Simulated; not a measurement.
YN (rock salt, Fm-3m) is relaxed with the unnamed program at the PBEsol level (PAW). What lattice parameters of the conventional cell result?

a = 4.856 Å.

Is it a metal or does it have a gap at this level?

A gap of 0.07 eV, indirect.

Measured, for comparison: a (Å) 4.877 [temperature not stated; as given in G. Soto, M.G. Moreno-Armenta, A. Reyes-Serrato, Computational Materials Science (2007), arXiv:cond-mat/0703568] against 4.856. The calculation is for a static lattice.

Symmetry was held in the PBEsol relaxation. The run is not spin-polarised. Scalar-relativistic: spin–orbit coupling is off unless named, which matters more the heavier the elements.

Potentials: the later of the program's two PAW sets.
